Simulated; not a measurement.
TiRh (L1₀ or tetragonal B2, P4/mmm), plane-wave PAW LDA, all energies at zero smearing, with the estimated change up to a 700 eV cutoff added, with one set of potentials and settings (totals compare only within such a set). Cell of 2 atoms (1 Ti, 1 Rh): -8730.472 eV.

```csv
element,reference phase,E (eV/atom)
Ti,"P6/mmm, 3 atoms in the cell",-2450.3259
Rh,"Fm-3m, 1 atoms in the cell",-6278.6507
```

Formation energy per atom, worked out: (-8730.472 − 1×(-2450.3259) − 1×(-6278.6507))/2 = -0.748 eV/atom (-72 kJ per mol of atoms), at 0 K, without zero-point energy or fitted corrections.

Measured, for comparison: ΔH_f (eV/atom) -0.77 [room temperature; 298 K; as given in Amanda Wang, Ryan Kingsbury, Matthew McDermott et al., Scientific Reports (2021), doi:10.1038/s41598-021-94550-5] against -0.75. The calculation is for a static lattice.

The first step of the workflow began from a Materials Project structure, measured or hypothetical; the Crystallography Open Database files this formula in space group No. 123, but the cells were not matched. Whether it is the stable phase at ambient conditions was not checked. The LDA relaxation kept the symmetry of its start; of distortions, only those at the zone centre were tested. The run is not spin-polarised. The references are the lowest solids computed at this level, not always the standard phases.

Potentials: the later of the program's two PAW sets.
